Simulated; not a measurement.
# AlBSiH (doublet): from Hartree-Fock to the top rungs at a displaced geometry (v1), cc-pVDZ

How much of the correlation energy of AlBSiH (doublet) does each wave-function method recover here?

Method: cc-pVDZ, core rule «outside noble gas», up to 11 orbitals frozen; program: unnamed code, Gaussian basis.

To be run: UHF; CCSD(T) on ROHF; CCSD(T) on UHF; BCCD(T) on ROHF; CISD as a restricted active space (open shells left free, so some higher excitations enter); CCSDT(Q) on UHF; CASSCF and MRCISD+Q, 9 electrons in 9 orbitals; CASSCF and NEVPT2, 9 electrons in 9 orbitals.

21 further runs of the same task are left out: 12 that didn't finish, 9 set aside as unsound or not needed. Runs told in other sessions of the task aren't counted.

## Step 1: The geometry

The geometry is a PBE0/def2-TZVP stationary point (not a proven minimum) with its atoms shifted at random (size 0.040 Å).

4 atoms, charge 0, spin multiplicity 2.

Atoms are counted from 1 here; the program's logs count them from 0.

Bond lengths: B1–Al2 2.124 Å, Al2–Si3 2.359 Å, Al2–H4 1.908 Å, Si3–H4 1.618 Å. Angles: B1–Al2–Si3 149.7°, B1–Al2–H4 106.8°, Si3–Al2–H4 43.0°, Al2–Si3–H4 53.5°, Al2–H4–Si3 83.6°.

In the tables R marks a restricted open-shell determinant and U an unrestricted one; 'frontier' is the active space of 9 electrons in 9 orbitals; energies count from the table's Hartree-Fock row.

## Step 2: UHF

Contents of in.yaml:

```yaml
crystal:
  periodic: [false, false, false]
  atoms:
    - {symbol: B, position_ang: [-0.018616, 0.378352, 2.669677]}
    - {symbol: Al, position_ang: [-0.019449, -0.325542, 0.665375]}
    - {symbol: Si, position_ang: [0.028515, 0.123534, -1.650374]}
    - {symbol: H, position_ang: [-0.074262, 1.214085, -0.459489]}
basis:
  gaussian: {orbitals: cc-pVDZ}
magnetization: {spin_polarized: true, initial_magnetization: 1}
hamiltonian: {xc: hf}
output: {orbitals: {seedname: orbitals}}
```

Command:

```sh
> dft run in.yaml --threads 1 --pin off --events-out ev --progress --plain --max-ram 2393MiB
```

The program printed (excerpt; [...] marks lines left out):

```text
Functional definition: HF
  name "HF"
  cite "Fock, Z. Phys. 61, 126 (1930) doi:10.1007/BF01340294"
  parent pbe
[...]
544 factors; integrals over basis functions are off by at most 1.1e-3 eV
[...]
mean field -15127.26171160 eV, -555.9166142750 hartree, gradient 4.8e-6 eV, S^2 1.789612; 7 other end points of the search recorded, 0 dependent functions left out
reference -15127.26171160 eV, -555.9166142750 hartree; 17, 16 occupied and 38, 39 virtual orbitals, 544 factors
Total energy: -15127.26171160 eV, -555.9166142750 hartree
```

It took 4.1 s on 1 thread of Arm Neoverse V2, shared host.

From the report: ⟨S²⟩ of the determinant 1.790 (pure doublet: 0.75). The determinant of HF (⟨S²⟩ 1.79) is far from a pure spin state, so its energy mixes those of several spin states; that is harmless only where they are near-degenerate.

## Step 3: CCSD(T) on ROHF

in.yaml, as its differences from that of step 2:

```diff
@@ -9,4 +9,3 @@
   gaussian: {orbitals: cc-pVDZ}
-magnetization: {spin_polarized: true, initial_magnetization: 1}
-hamiltonian: {xc: hf}
-output: {orbitals: {seedname: orbitals}}
+magnetization: {spin_polarized: false, initial_magnetization: 1}
+correlation: {method: ccsd_t, electrons: outside_noble_gas}
```

The command is unchanged.

The program printed (excerpt; [...] marks lines left out):

```text
Functional definition: HF
  name "HF"
  cite "Fock, Z. Phys. 61, 126 (1930) doi:10.1007/BF01340294"
  parent pbe
[...]
544 factors; integrals over basis functions are off by at most 1.1e-3 eV
[...]
mean field -15126.29366062 eV, -555.8810390577 hartree, gradient 4.9e-6 eV, S^2 0.750000; 21 other end points of the search recorded, 0 dependent functions left out
[...]
determinant -15126.29366062 eV, -555.8810390577 hartree, with singles and doubles -15132.90779807 eV, -556.1241041257 hartree
determinant -15125.65275343 eV, -555.8574861529 hartree, with singles and doubles -15132.79421907 eV, -556.1199301746 hartree
determinant -15125.65169259 eV, -555.8574471679 hartree, with singles and doubles -15132.78825018 eV, -556.1197108218 hartree
determinant -15125.06293775 eV, -555.8358108264 hartree, with singles and doubles -15131.72016394 eV, -556.0804593765 hartree
[...]
determinant -15125.65275343 eV, -555.8574861529 hartree, with singles and doubles -15132.96544124 eV, -556.1262224730 hartree
determinant -15125.65169259 eV, -555.8574471679 hartree, with no singles and doubles
determinant -15125.06190143 eV, -555.8357727422 hartree, with singles and doubles -15132.68909531 eV, -556.1160669476 hartree
determinant -15125.02509000 eV, -555.8344199472 hartree, with singles and doubles -15132.75353549 eV, -556.1184350805 hartree
unrestricted determinant -15127.26171160 eV, -555.9166142750 hartree, S^2 1.7896
11 core orbitals not correlated: weight in the atoms' cores, before any rotation towards them, 1.000 or more for the frozen orbitals, at most 0.000 for the correlated occupied ones
reference -15126.29366062 eV, -555.8810390577 hartree; 6, 5 occupied and 38, 39 virtual orbitals, 544 factors
second order -5.12232598 eV of doubles, -0.03775564 eV of singles
cycle   1  -6.61708187 eV  change   -3.6e-7 eV  update   5.5e-6
perturbative correction -0.32577223 eV, -0.0119719085 hartree
Total energy: -15133.23651471 eV, -556.1361842396 hartree
```

It took 39 s on 1 thread of Arm Neoverse V2, shared host.

From the report: correlation -6.9429 eV; T1 0.046; largest double amplitude 0.07.

## Step 4: CCSD(T) on UHF

in.yaml, as its differences from that of step 3:

```diff
@@ -9,3 +9,3 @@
   gaussian: {orbitals: cc-pVDZ}
-magnetization: {spin_polarized: false, initial_magnetization: 1}
+magnetization: {spin_polarized: true, initial_magnetization: 1}
 correlation: {method: ccsd_t, electrons: outside_noble_gas}
```

Launched as before.

The program printed (excerpt; [...] marks lines left out):

```text
Functional definition: HF
  name "HF"
  cite "Fock, Z. Phys. 61, 126 (1930) doi:10.1007/BF01340294"
  parent pbe
[...]
544 factors; integrals over basis functions are off by at most 1.1e-3 eV
[...]
mean field -15127.26171160 eV, -555.9166142750 hartree, gradient 4.8e-6 eV, S^2 1.789612; 21 other end points of the search recorded, 0 dependent functions left out
determinant -15127.26171160 eV, -555.9166142750 hartree, with singles and doubles -15133.11871051 eV, -556.1318550150 hartree
determinant -15127.12170030 eV, -555.9114689547 hartree, with singles and doubles -15132.91246228 eV, -556.1242755325 hartree
determinant -15127.04776403 eV, -555.9087518467 hartree, with singles and doubles -15132.95969165 eV, -556.1260111797 hartree
determinant -15127.03900152 eV, -555.9084298307 hartree, with singles and doubles -15132.95824786 eV, -556.1259581213 hartree
[...]
determinant -15126.36686157 eV, -555.8837291432 hartree, with singles and doubles -15132.91394959 eV, -556.1243301899 hartree
determinant -15126.13346497 eV, -555.8751519760 hartree, with singles and doubles -15132.85324359 eV, -556.1220992857 hartree
determinant -15125.77033090 eV, -555.8618070450 hartree, with singles and doubles -15132.80312352 eV, -556.1202574070 hartree
11 core orbitals not correlated: weight in the atoms' cores, before any rotation towards them, 1.000 or more for the frozen orbitals, at most 0.000 for the correlated occupied ones
reference -15127.26171160 eV, -555.9166142750 hartree; 6, 5 occupied and 38, 39 virtual orbitals, 544 factors
second order -4.53223103 eV of doubles, -0.00000000 eV of singles
cycle   1  -5.87122748 eV  change   -4.0e-6 eV  update   6.7e-6
cycle   2  -5.87123129 eV  change   -3.8e-6 eV  update   5.6e-6
perturbative correction -0.31394557 eV, -0.0115372869 hartree
Total energy: -15133.44688846 eV, -556.1439153321 hartree
```

It took 33 s on 1 thread of Arm Neoverse V2, shared host.

From the report: ⟨S²⟩ of the determinant 1.790 (pure doublet: 0.75); correlation -6.1852 eV; T1 0.051; largest double amplitude 0.07. The determinant of CCSD(T) (⟨S²⟩ 1.79) is far from a pure spin state, so its energy mixes those of several spin states; high orders of coupled cluster remove much of that, low ones don't.

## Step 5: BCCD(T) on ROHF

in.yaml, as its differences from that of step 4:

```diff
@@ -9,3 +9,3 @@
   gaussian: {orbitals: cc-pVDZ}
-magnetization: {spin_polarized: true, initial_magnetization: 1}
-correlation: {method: ccsd_t, electrons: outside_noble_gas}
+magnetization: {spin_polarized: false, initial_magnetization: 1}
+correlation: {method: bccd_t, electrons: outside_noble_gas}
```

The command is unchanged.

The program printed (excerpt; [...] marks lines left out):

```text
Functional definition: HF
  name "HF"
  cite "Fock, Z. Phys. 61, 126 (1930) doi:10.1007/BF01340294"
  parent pbe
[...]
544 factors; integrals over basis functions are off by at most 1.1e-3 eV
[...]
mean field -15126.29366062 eV, -555.8810390577 hartree, gradient 4.9e-6 eV, S^2 0.750000; 21 other end points of the search recorded, 0 dependent functions left out
[...]
determinant -15126.29366062 eV, -555.8810390577 hartree, with singles and doubles -15132.90779807 eV, -556.1241041257 hartree
determinant -15125.65275343 eV, -555.8574861529 hartree, with singles and doubles -15132.79421907 eV, -556.1199301746 hartree
determinant -15125.65169259 eV, -555.8574471679 hartree, with singles and doubles -15132.78825018 eV, -556.1197108218 hartree
determinant -15125.06293775 eV, -555.8358108264 hartree, with singles and doubles -15131.72016394 eV, -556.0804593765 hartree
[...]
determinant -15125.65169259 eV, -555.8574471679 hartree, with no singles and doubles
determinant -15125.06190143 eV, -555.8357727422 hartree, with singles and doubles -15132.68909531 eV, -556.1160669476 hartree
determinant -15125.02509000 eV, -555.8344199472 hartree, with singles and doubles -15132.75353549 eV, -556.1184350805 hartree
unrestricted determinant -15127.26171160 eV, -555.9166142750 hartree, S^2 1.7896
11 core orbitals not correlated: weight in the atoms' cores, before any rotation towards them, 1.000 or more for the frozen orbitals, at most 0.000 for the correlated occupied ones
reference -15126.29366062 eV, -555.8810390577 hartree; 6, 5 occupied and 38, 39 virtual orbitals, 544 factors
second order -5.12232598 eV of doubles, -0.03775564 eV of singles
cycle   1  -6.61109942 eV  change    6.0e-3 eV  update   2.0e-2
[...]
cycle  54  -6.59841286 eV  change   -3.2e-6 eV  update   1.2e-5
perturbative correction -0.34794596 eV, -0.0127867781 hartree
Total energy: -15133.24001944 eV, -556.1363130359 hartree
```

It took 43 s on 1 thread of Arm Neoverse V2, shared host.

From the report: correlation -6.9464 eV; largest double amplitude 0.07.

## Step 6: CISD as a restricted active space (open shells left free, so some higher excitations enter)

in.yaml, as its differences from that of step 5:

```diff
@@ -10,2 +10,2 @@
 magnetization: {spin_polarized: false, initial_magnetization: 1}
-correlation: {method: bccd_t, electrons: outside_noble_gas}
+correlation: {active_space: {ras: {orbitals: [5, 1, 38], electrons: 11, max_holes: 2, max_particles: 2}, fixed_orbitals: true}}
```

Launched as before.

The program printed (excerpt; [...] marks lines left out):

```text
Functional definition: HF
  name "HF"
  cite "Fock, Z. Phys. 61, 126 (1930) doi:10.1007/BF01340294"
  parent pbe
[...]
544 factors; integrals over basis functions are off by at most 1.1e-3 eV
[...]
mean field -15126.29366062 eV, -555.8810390577 hartree, gradient 2.6e-6 eV, S^2 0.750000; 20 other end points of the search recorded, 0 dependent functions left out
reference -15126.29366062 eV, -555.8810390577 hartree; 17, 16 occupied and 38, 39 virtual orbitals, 544 factors
state -15132.07324452 eV, -556.0934348486 hartree
Total energy: -15132.07324452 eV, -556.0934348486 hartree
```

Wall time 6.5 s (1 thread of Arm Neoverse V2, shared host).

From the report: 94,854 determinants.

## Step 7: CCSDT(Q) on UHF

in.yaml, as its differences from that of step 6:

```diff
@@ -9,3 +9,3 @@
   gaussian: {orbitals: cc-pVDZ}
-magnetization: {spin_polarized: false, initial_magnetization: 1}
-correlation: {active_space: {ras: {orbitals: [5, 1, 38], electrons: 11, max_holes: 2, max_particles: 2}, fixed_orbitals: true}}
+magnetization: {spin_polarized: true, initial_magnetization: 1}
+correlation: {method: ccsdt_q, electrons: outside_noble_gas}
```

The command is unchanged.

The program printed (excerpt; [...] marks lines left out):

```text
Functional definition: HF
  name "HF"
  cite "Fock, Z. Phys. 61, 126 (1930) doi:10.1007/BF01340294"
  parent pbe
[...]
1055 factors; integrals over basis functions are off by at most 1.8e-7 eV
[...]
mean field -15127.26175696 eV, -555.9166159420 hartree, gradient 4.1e-6 eV, S^2 1.789615; 21 other end points of the search recorded, 0 dependent functions left out
determinant -15127.26175696 eV, -555.9166159420 hartree, with singles and doubles -15133.11876605 eV, -556.1318570559 hartree
determinant -15127.12174470 eV, -555.9114705862 hartree, with singles and doubles -15132.91251708 eV, -556.1242775462 hartree
determinant -15127.04780882 eV, -555.9087534929 hartree, with singles and doubles -15132.95974569 eV, -556.1260131655 hartree
determinant -15127.03904620 eV, -555.9084314724 hartree, with singles and doubles -15132.95830789 eV, -556.1259603273 hartree
[...]
determinant -15126.36689922 eV, -555.8837305266 hartree, with singles and doubles -15132.91400451 eV, -556.1243322083 hartree
determinant -15126.13351048 eV, -555.8751536487 hartree, with singles and doubles -15132.85329786 eV, -556.1221012798 hartree
determinant -15125.77037491 eV, -555.8618086626 hartree, with singles and doubles -15132.80317909 eV, -556.1202594492 hartree
11 core orbitals not correlated: weight in the atoms' cores, before any rotation towards them, 1.000 or more for the frozen orbitals, at most 0.000 for the correlated occupied ones
reference -15127.26175696 eV, -555.9166159420 hartree; 6, 5 occupied and 38, 39 virtual orbitals, 1055 factors
second order -4.53226053 eV of doubles, -0.00000000 eV of singles
cycle   1  -5.34168107 eV  change   -8.1e-1 eV  update   1.2e-1
[...]
cycle  69  -6.32718008 eV  change   -5.2e-7 eV  update   6.2e-7
perturbative correction -0.06563163 eV, -0.0024119180 hartree
Total energy: -15133.65456868 eV, -556.1515474394 hartree
```

Run time: 3.5 min. Hardware: 1 thread of Arm Neoverse V2, shared host; peak memory 0.54 GiB.

From the report: ⟨S²⟩ of the determinant 1.790 (pure doublet: 0.75); correlation -6.3928 eV; T1 0.082; largest double amplitude 0.23. The determinant of CCSDT(Q) (⟨S²⟩ 1.79) is far from a pure spin state, so its energy mixes those of several spin states; high orders of coupled cluster remove much of that, low ones don't.

## Step 8: CASSCF and MRCISD+Q, 9 electrons in 9 orbitals

in.yaml, as its differences from that of step 7:

```diff
@@ -9,3 +9,3 @@
   gaussian: {orbitals: cc-pVDZ}
-magnetization: {spin_polarized: true, initial_magnetization: 1}
-correlation: {method: ccsdt_q, electrons: outside_noble_gas}
+magnetization: {spin_polarized: false, initial_magnetization: 1}
+correlation: {method: fic_mrcisd_q, electrons: outside_noble_gas, active_space: {window: {electrons: 9, orbitals: 9}}}
```

The command is unchanged.

The program printed (excerpt; [...] marks lines left out):

```text
Functional definition: HF
  name "HF"
  cite "Fock, Z. Phys. 61, 126 (1930) doi:10.1007/BF01340294"
  parent pbe
[...]
544 factors; integrals over basis functions are off by at most 1.1e-3 eV
[...]
mean field -15126.29366062 eV, -555.8810390577 hartree, gradient 2.6e-6 eV, S^2 0.750000; 20 other end points of the search recorded, 0 dependent functions left out
reference -15126.29366062 eV, -555.8810390577 hartree; 17, 16 occupied and 38, 39 virtual orbitals, 544 factors
state -15128.60017038 eV, -555.9658017279 hartree
contracted CI cycle   1: correlation 0.00000000 eV, 0.0000000000 hartree, residual 1.37e1 eV
contracted CI cycle   2: correlation -4.14630144 eV, -0.1523737676 hartree, residual 3.02e0 eV
contracted CI cycle   3: correlation -4.37797172 eV, -0.1608874931 hartree, residual 9.45e-1 eV
contracted CI cycle   4: correlation -4.40266707 eV, -0.1617950307 hartree, residual 3.69e-1 eV
contracted CI cycle   5: correlation -4.40633368 eV, -0.1619297760 hartree, residual 1.48e-1 eV
contracted CI cycle   6: correlation -4.40686143 eV, -0.1619491703 hartree, residual 5.83e-2 eV
contracted CI cycle   7: correlation -4.40694633 eV, -0.1619522905 hartree, residual 2.55e-2 eV
contracted CI cycle   8: correlation -4.40696431 eV, -0.1619529512 hartree, residual 1.17e-2 eV
contracted CI cycle   9: correlation -4.40696797 eV, -0.1619530858 hartree, residual 5.25e-3 eV
contracted CI cycle  10: correlation -4.40696870 eV, -0.1619531124 hartree, residual 2.26e-3 eV
contracted CI cycle  11: correlation -4.40696883 eV, -0.1619531174 hartree, residual 9.65e-4 eV
state -15128.60017038 eV, -555.9658017279 hartree; corrected -15133.55831619 eV, -556.1480102258 hartree
Total energy: -15133.55831619 eV, -556.1480102258 hartree
```

Wall time 19 s (1 thread of Arm Neoverse V2, shared host); peak memory 0.47 GiB.

From the report: 15,876 determinants; active occupations 1.98, 1.97, 1.90, 1.58, 1.02, 0.41, 0.08, 0.04, 0.02.

## Step 9: CASSCF and NEVPT2, 9 electrons in 9 orbitals

in.yaml, as its differences from that of step 8:

```diff
@@ -10,2 +10,2 @@
 magnetization: {spin_polarized: false, initial_magnetization: 1}
-correlation: {method: fic_mrcisd_q, electrons: outside_noble_gas, active_space: {window: {electrons: 9, orbitals: 9}}}
+correlation: {method: sc_nevpt2, electrons: outside_noble_gas, active_space: {window: {electrons: 9, orbitals: 9}}}
```

Launched as before.

The program printed (excerpt; [...] marks lines left out):

```text
Functional definition: HF
  name "HF"
  cite "Fock, Z. Phys. 61, 126 (1930) doi:10.1007/BF01340294"
  parent pbe
[...]
544 factors; integrals over basis functions are off by at most 1.1e-3 eV
[...]
mean field -15126.29366062 eV, -555.8810390577 hartree, gradient 2.6e-6 eV, S^2 0.750000; 20 other end points of the search recorded, 0 dependent functions left out
reference -15126.29366062 eV, -555.8810390577 hartree; 17, 16 occupied and 38, 39 virtual orbitals, 544 factors
state -15128.60017038 eV, -555.9658017279 hartree
state -15128.60017038 eV, -555.9658017279 hartree; corrected -15132.18946556 eV, -556.0977058928 hartree
Total energy: -15132.18946556 eV, -556.0977058928 hartree
```

Wall time 14 s (1 thread of Arm Neoverse V2, shared host).

From the report: 15,876 determinants; active occupations 1.98, 1.97, 1.90, 1.58, 1.02, 0.41, 0.08, 0.04, 0.02.

## Step 10: The ladder

No level here is safe as a reference; UCCSDT(Q) serves as a yardstick only. Rows without a time are mean-field rows or come out of runs for another level: lower rungs of the coupled-cluster runs, CASSCF and MRCISD of the multireference runs, or the Hartree-Fock search.

Differences are taken before rounding.

| method | energy from the lowest ROHF (meV) | from UCCSDT(Q) (meV) | time |
| --- | --- | --- | --- |
| ROHF | 0.0 | +7360.9 |  |
| UHF | -968.1 | +6392.9 |  |
| RMP2 | -5160.1 | +2200.8 |  |
| UMP2 | -5500.3 | +1860.6 |  |
| CISD | -5779.6 | +1581.3 | 6.5 s |
| RCCSD | -6617.1 | +743.8 |  |
| UCCSD | -6839.3 | +521.6 |  |
| RCCSD(T) | -6942.9 | +418.1 | 39 s |
| UCCSD(T) | -7153.2 | +207.7 | 33 s |
| BCCD(T) | -6946.4 | +414.5 | 43 s |
| UCCSDT | -7295.3 | +65.6 |  |
| UCCSDT(Q) | -7360.9 | 0 | 3.5 min |
| CASSCF frontier | -2306.5 | +5054.4 |  |
| NEVPT2 frontier | -5895.8 | +1465.1 | 14 s |
| MRCISD frontier | -6713.5 | +647.4 |  |
| MRCISD+Q frontier | -7264.7 | +96.3 | 19 s |

Among the levels timed on like hardware and quicker than the yardstick, those that no quicker one beats, quickest first: CISD (6.5 s, +1581.3 meV); NEVPT2 frontier (14 s, +1465.1 meV); MRCISD+Q frontier (19 s, +96.3 meV).

## Step 11: Results

```
                        quantity        value
   UCCSDT(Q) from the ROHF energy   -7.3609 eV
             RMP2 from UCCSDT(Q)  +2200.8 meV
             UMP2 from UCCSDT(Q)  +1860.6 meV
            RCCSD from UCCSDT(Q)   +743.8 meV
         RCCSD(T) from UCCSDT(Q)   +418.1 meV
         UCCSD(T) from UCCSDT(Q)   +207.7 meV
  NEVPT2 frontier from UCCSDT(Q)  +1465.1 meV
MRCISD+Q frontier from UCCSDT(Q)    +96.3 meV
                   T1 diagnostic        0.046
```

RCCSD(T) misses by +418.1 meV, 5.7 % of the correlation energy. CCSD(T) misses by +418.1 meV on the restricted determinant and by +207.7 meV on the unrestricted one; the two need not hold the same state or core. Warnings: spin contamination; large T1 diagnostic.

With open shells the CI space here admits some higher excitations, so it is larger than plain CISD.
